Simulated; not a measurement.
# H2S2: geometry and frequencies at several levels

Aim: geometry and frequencies at several levels, for H2S2, with the cost of each level.

Computed with an electronic-structure code (the levels named in each step, unless a step's input says otherwise).

**The experiment to reproduce.**

From NIST CCCBDB Release 22 (SRD 101), experimental dipoles, for the gas of H2S2: dipole moment 1.17 D.

The results are compared with them further down.

### 1 The structure to begin with

Bond lengths: S1–S2 2.045 Å, S1–H3 1.340 Å, S2–H4 1.340 Å. Angles: S1–S2–H4 98.1°, S2–S1–H3 98.1°.

As a file:

```xyz
4

S    -0.8982    0.0220    0.4887
S     0.8981    0.0321   -0.4885
H    -1.5332   -0.8643   -0.2906
H     1.5382   -0.8583    0.2819
```

### 2 A rough first relaxation, PBE-D4/def2-SVP

input.yaml reads:

```yaml
crystal:
  periodic: [false, false, false]
  atoms:
    - { symbol: S, position_ang: [-0.89825, 0.022, 0.48874] }
    - { symbol: S, position_ang: [0.89809, 0.03215, -0.48847] }
    - { symbol: H, position_ang: [-1.53323, -0.86434, -0.29059] }
    - { symbol: H, position_ang: [1.53824, -0.85829, 0.2819] }
basis:
  gaussian: { orbitals: def2-SVP }
hamiltonian:
  xc: pbe
  dispersion: d4
relax:
  f_tol: 0.03
  max_steps: 200
```

Started as:

```bash
dft run input.yaml --threads 4 --pin off --max-ram 10240MiB --backend cpu --events-out ev --progress --plain --runs-dir out
```

The program printed, cut to the lines that bear on the results:

```text
Warning: RAYON_NUM_THREADS=4 ignored (pool sized by the plan → 4); use --threads N
[...]
Functional definition: PBE
[...]
526 factors; their error is unknown
[...]
mean field -21686.88911573 eV, -796.9784751015 hartree, gradient 7.5e-5 eV, S^2 0.000000; 0 other end points of the search recorded, 0 dependent functions left out
[...]
reference -21686.88913591 eV, -796.9784758432 hartree; 17, 17 occupied and 29, 29 virtual orbitals, 526 factors
relax step   1: F+E_penalty+E_count = -21686.95462051 eV  Δ(F+E_penalty+E_count) = +0.000e0 eV  max|allowed force component| = 7.318e-1 eV/Å  Δτ_max = 0.0000 Å  (23 SCF iters, accepted)
[...]
relax step   2: F+E_penalty+E_count = -21686.99198436 eV  Δ(F+E_penalty+E_count) = -3.736e-2 eV  max|allowed force component| = 1.357e-1 eV/Å  Δτ_max = 0.0755 Å  (25 SCF iters, accepted)
[...]
relax step   3: F+E_penalty+E_count = -21686.99729005 eV  Δ(F+E_penalty+E_count) = -5.306e-3 eV  max|allowed force component| = 2.715e-2 eV/Å  Δτ_max = 0.0541 Å  (22 SCF iters, accepted)
526 factors; their error is unknown
[...]
mean field -21686.93203844 eV, -796.9800524821 hartree, gradient 4.7e-5 eV, S^2 0.000000; 1 other end points of the search recorded, 0 dependent functions left out
[...]
reference -21686.93205844 eV, -796.9800532173 hartree; 17, 17 occupied and 29, 29 virtual orbitals, 526 factors
Total energy: -21686.99731006 eV, -796.9824511698 hartree
Atom 0 at    -0.926055     0.048630     0.486564 Å, force    -0.004184    -0.004981    -0.001548 eV/Å
Atom 1 at     0.925741     0.058919    -0.486026 Å, force     0.004213    -0.004972     0.001498 eV/Å
Atom 2 at    -1.558638    -0.891142    -0.285077 Å, force     0.027125     0.005020     0.007113 eV/Å
Atom 3 at     1.563802    -0.884887     0.276118 Å, force    -0.027154     0.004933    -0.007063 eV/Å
Dipole moment:     0.000841    -0.288949    -0.001457 e Å
```

It took 0.49 s on 4 threads of Intel Xeon 6975P-C (Granite Rapids), shared host; peak memory 0.12 GiB.

The steps of the relaxation:

```
step  energy from step 1 (eV)  largest force component (eV/Å)
   1                   0.0000                          0.7318
   2                  -0.0374                          0.1357
   3                  -0.0427                          0.0272
```

Step 1 is the start.

Before: Bond lengths: S1–S2 2.045 Å, S1–H3 1.340 Å, S2–H4 1.340 Å. Angles: S1–S2–H4 98.1°, S2–S1–H3 98.1°.

After: Bond lengths: S1–S2 2.092 Å, S1–H3 1.371 Å, S2–H4 1.371 Å. Angles: S1–S2–H4 98.6°, S2–S1–H3 98.6°.

### 3 Relaxation, PBE0-D4/def2-TZVPP

input.yaml reads:

```yaml
crystal:
  periodic: [false, false, false]
  atoms:
    - { symbol: S, position_ang: [-0.92605486, 0.04863003, 0.48656442] }
    - { symbol: S, position_ang: [0.92574052, 0.05891897, -0.48602551] }
    - { symbol: H, position_ang: [-1.55863803, -0.89114212, -0.28507734] }
    - { symbol: H, position_ang: [1.56380237, -0.88488689, 0.27611843] }
basis:
  gaussian: { orbitals: def2-TZVPP }
hamiltonian:
  xc: pbe0
  dispersion: d4
relax:
  f_tol: 0.002
  max_steps: 150
```

Started as:

```bash
dft run input.yaml --threads 4 --pin off --max-ram 10240MiB --backend cpu --events-out ev --progress --plain --runs-dir out
```

The program printed, cut to the lines that bear on the results:

```text
Warning: RAYON_NUM_THREADS=4 ignored (pool sized by the plan → 4); use --threads N
[...]
Functional definition: PBE0
[...]
748 factors; their error is unknown
[...]
mean field -21696.49579193 eV, -797.3315139402 hartree, gradient 5.5e-5 eV, S^2 0.000000; 0 other end points of the search recorded, 0 dependent functions left out
[...]
reference -21696.49581241 eV, -797.3315146930 hartree; 17, 17 occupied and 95, 95 virtual orbitals, 748 factors
relax step   1: F+E_penalty+E_count = -21696.54978923 eV  Δ(F+E_penalty+E_count) = +0.000e0 eV  max|allowed force component| = 6.380e-1 eV/Å  Δτ_max = 0.0000 Å  (25 SCF iters, accepted)
[...]
relax step   4: F+E_penalty+E_count = -21696.58357567 eV  Δ(F+E_penalty+E_count) = -9.731e-5 eV  max|allowed force component| = 1.641e-2 eV/Å  Δτ_max = 0.0014 Å  (24 SCF iters, accepted)
[...]
relax step   5: F+E_penalty+E_count = -21696.58358848 eV  Δ(F+E_penalty+E_count) = -1.281e-5 eV  max|allowed force component| = 3.022e-4 eV/Å  Δτ_max = 0.0011 Å  (21 SCF iters, accepted)
748 factors; their error is unknown
mean field -21696.52943154 eV, -797.3327501732 hartree, gradient 1.3e-5 eV, S^2 0.000000; 1 other end points of the search recorded, 0 dependent functions left out
[...]
reference -21696.52945186 eV, -797.3327509199 hartree; 17, 17 occupied and 95, 95 virtual orbitals, 748 factors
Total energy: -21696.58360880 eV, -797.3347411510 hartree
Atom 0 at    -0.907159     0.046265     0.473549 Å, force     0.000220    -0.000250    -0.000180 eV/Å
Atom 1 at     0.906858     0.056313    -0.473035 Å, force    -0.000218    -0.000253     0.000177 eV/Å
Atom 2 at    -1.520259    -0.888590    -0.276051 Å, force     0.000301     0.000252     0.000093 eV/Å
Atom 3 at     1.525410    -0.882468     0.267117 Å, force    -0.000302     0.000251    -0.000091 eV/Å
Dipole moment:     0.000749    -0.257461    -0.001298 e Å
```

Wall time 1.9 s (4 threads of Intel Xeon 6975P-C (Granite Rapids), shared host); peak memory 0.2 GiB.

Step by step:

| step | E - E(step 1) (eV) | largest force component (eV/Å) |
| --- | --- | --- |
| 1 | 0.0000 | 0.6380 |
| 2 | -0.0259 | 0.3086 |
| 3 | -0.0337 | 0.0476 |
| 4 | -0.0338 | 0.0164 |
| 5 | -0.0338 | 0.0003 |

Step 1 is the start.

Before: Bond lengths: S1–S2 2.092 Å, S1–H3 1.371 Å, S2–H4 1.371 Å. Angles: S1–S2–H4 98.6°, S2–S1–H3 98.6°.

After: Bond lengths: S1–S2 2.046 Å, S1–H3 1.346 Å, S2–H4 1.346 Å. Angles: S1–S2–H4 98.6°, S2–S1–H3 98.6°.

### 4 Relaxation, CCSD(T)/cc-pV(T+d)Z

input.yaml reads:

```yaml
crystal:
  periodic: [false, false, false]
  atoms:
    - { symbol: S, position_ang: [-0.90715862, 0.0462652, 0.4735488] }
    - { symbol: S, position_ang: [0.90685824, 0.05631293, -0.47303487] }
    - { symbol: H, position_ang: [-1.5202592, -0.88859037, -0.27605093] }
    - { symbol: H, position_ang: [1.52540958, -0.88246777, 0.267117] }
basis:
  gaussian: { orbitals: "cc-pV(T+d)Z.json" }
correlation:
  method: ccsd_t
relax:
  f_tol: 0.002
  max_steps: 40
```

Started as:

```bash
dft run input.yaml --threads 4 --pin off --max-ram 10240MiB --backend cpu --events-out ev --progress --plain --runs-dir out
```

The program printed, cut to the lines that bear on the results:

```text
Warning: RAYON_NUM_THREADS=4 ignored (pool sized by the plan → 4); use --threads N
[...]
Functional definition: HF
[...]
691 factors; integrals over basis functions are off by at most 2.5e-4 eV
[...]
mean field -21667.47837550 eV, -796.2651435551 hartree, gradient 8.1e-6 eV, S^2 0.000000; 0 other end points of the search recorded, 0 dependent functions left out
10 core orbitals not correlated: weight in the atoms' cores, before any rotation towards them, 1.000 or more for the frozen orbitals, at most 0.000 for the correlated occupied ones
reference -21667.47837550 eV, -796.2651435551 hartree; 7, 7 occupied and 89, 89 virtual orbitals, 691 factors
second order -9.71583815 eV of doubles, -0.00000000 eV of singles
cycle   1  -10.39582991 eV  change   -6.8e-1 eV  update   7.0e-2
[...]
perturbative correction -0.48690499 eV, -0.0178934283 hartree
[...]
10 core orbitals not correlated: weight in the atoms' cores, before any rotation towards them, 1.000 or more for the frozen orbitals, at most 0.000 for the correlated occupied ones
reference -21667.47889256 eV, -796.2651625570 hartree; 7, 7 occupied and 89, 89 virtual orbitals, 691 factors
second order -9.71512724 eV of doubles, -0.00000000 eV of singles
[...]
cycle  11  -10.72855149 eV  change   -2.9e-6 eV  update   2.8e-6
perturbative correction -0.48828262 eV, -0.0179440552 hartree
[...]
Total energy: -21678.69572667 eV, -796.6773736075 hartree
Atom 0 at    -0.918197     0.045683     0.479565 Å, force    -0.000012    -0.000650    -0.000288 eV/Å
Atom 1 at     0.917899     0.055856    -0.479056 Å, force     0.000016    -0.000653     0.000281 eV/Å
Atom 2 at    -1.516290    -0.888062    -0.275470 Å, force     0.000557     0.000651     0.000281 eV/Å
Atom 3 at     1.521437    -0.881956     0.266541 Å, force    -0.000561     0.000651    -0.000274 eV/Å
Dipole moment:     0.000718    -0.246925    -0.001245 e Å
```

Wall time 18 s (4 threads of Intel Xeon 6975P-C (Granite Rapids), shared host); peak memory 0.61 GiB.

The steps of the relaxation:

| step | E - E(step 1) (eV) | largest force component (eV/Å) |
| --- | --- | --- |
| 1 | 0.0000 | 0.4136 |
| 2 | -0.0055 | 0.0571 |
| 3 | -0.0056 | 0.0088 |
| 4 | -0.0057 | 0.0065 |
| 5 | -0.0057 | 0.0007 |

Step 1 is the start.

Before: Bond lengths: S1–S2 2.046 Å, S1–H3 1.346 Å, S2–H4 1.346 Å. Angles: S1–S2–H4 98.6°, S2–S1–H3 98.6°.

After: Bond lengths: S1–S2 2.071 Å, S1–H3 1.342 Å, S2–H4 1.342 Å. Angles: S1–S2–H4 97.9°, S2–S1–H3 97.9°.

### 5 Frequencies, CCSD(T)/cc-pV(T+d)Z

input.yaml reads:

```yaml
crystal:
  periodic: [false, false, false]
  atoms:
    - { symbol: S, position_ang: [-0.91819681, 0.04568279, 0.47956483] }
    - { symbol: S, position_ang: [0.9178995, 0.0558555, -0.47905619] }
    - { symbol: H, position_ang: [-1.51629014, -0.88806181, -0.27546977] }
    - { symbol: H, position_ang: [1.52143745, -0.8819565, 0.26654113] }
basis:
  gaussian: { orbitals: "cc-pV(T+d)Z.json" }
correlation:
  method: ccsd_t
phonons: {}
```

Started as:

```bash
dft run input.yaml --threads 4 --pin off --max-ram 10240MiB --backend cpu --events-out ev --progress --plain --runs-dir out
```

The program printed, cut to the lines that bear on the results:

```text
Warning: RAYON_NUM_THREADS=4 ignored (pool sized by the plan → 4); use --threads N
[...]
[... 1 set-up line as earlier in the session ...]
[...]
691 factors; integrals over basis functions are off by at most 2.4e-4 eV
[...]
mean field -21667.47889256 eV, -796.2651625568 hartree, gradient 8.0e-6 eV, S^2 0.000000; 0 other end points of the search recorded, 0 dependent functions left out
10 core orbitals not correlated: weight in the atoms' cores, before any rotation towards them, 1.000 or more for the frozen orbitals, at most 0.000 for the correlated occupied ones
reference -21667.47889256 eV, -796.2651625568 hartree; 7, 7 occupied and 89, 89 virtual orbitals, 691 factors
second order -9.71512725 eV of doubles, -0.00000000 eV of singles
cycle   1  -10.39821482 eV  change   -6.8e-1 eV  update   7.0e-2
[...]
perturbative correction -0.48828263 eV, -0.0179440557 hartree
[...]
691 factors; integrals over basis functions are off by at most 2.4e-4 eV
[...]
10 core orbitals not correlated: weight in the atoms' cores, before any rotation towards them, 1.000 or more for the frozen orbitals, at most 0.000 for the correlated occupied ones
reference -21667.47823548 eV, -796.2651384096 hartree; 7, 7 occupied and 89, 89 virtual orbitals, 691 factors
second order -9.71558681 eV of doubles, -0.00000000 eV of singles
[...]
cycle  11  -10.72907234 eV  change   -3.0e-6 eV  update   2.8e-6
perturbative correction -0.48838833 eV, -0.0179479399 hartree
[...]
Total energy: -21678.69572681 eV, -796.6773736126 hartree
Atom 0 at    -0.918197     0.045683     0.479565 Å, force    -0.000013    -0.000650    -0.000287 eV/Å
Atom 1 at     0.917900     0.055856    -0.479056 Å, force     0.000017    -0.000653     0.000281 eV/Å
Atom 2 at    -1.516290    -0.888062    -0.275470 Å, force     0.000557     0.000651     0.000281 eV/Å
Atom 3 at     1.521437    -0.881957     0.266541 Å, force    -0.000561     0.000651    -0.000274 eV/Å
Dipole moment:     0.000718    -0.246925    -0.001245 e Å
Vibrations: 440.96 518.22 897.77 897.97 2674.86 2677.17 cm⁻¹, zero-point energy 0.502566 eV
```

It took 40 s on 4 threads of Intel Xeon 6975P-C (Granite Rapids), shared host; peak memory 0.6 GiB.

Harmonic frequencies (cm⁻¹; negative: imaginary): 441, 518, 898, 898, 2675, 2677.

### 6 The levels compared

| level | S1–S2 (Å) | rotational constants (MHz) | dipole (D) | highest frequency (cm⁻¹) | CPU time |
| --- | --- | --- | --- | --- | --- |
| PBE0-D4/def2-TZVPP | 2.0462 | 147070, 7043.9, 7043.3 | 1.24 | - | 6.3 s |
| CCSD(T)/cc-pV(T+d)Z | 2.0713 | 147460, 6887.3, 6886.9 | 1.19 | 2677 | 68 s |

Constants are for the commonest isotopes at the equilibrium geometry; times are CPU times of the relaxations.

### 7 Results

| quantity | value |
| --- | --- |
| S1–S2 at CCSD(T)/cc-pV(T+d)Z | 2.071 Å |
| frequencies at CCSD(T)/cc-pV(T+d)Z | 441 to 2677 cm⁻¹ |

**Reading.** The S–S distance spreads over 0.025 Å, from PBE0-D4/def2-TZVPP (shortest) to CCSD(T)/cc-pV(T+d)Z. Measured dipole moment of H2S2: 1.17 D (NIST CCCBDB Release 22 (SRD 101), experimental dipoles). This calculation gives 1.19 D (+1.4 %). That is CCSD(T)/cc-pV(T+d)Z. No mode is imaginary, so the geometry is a minimum.
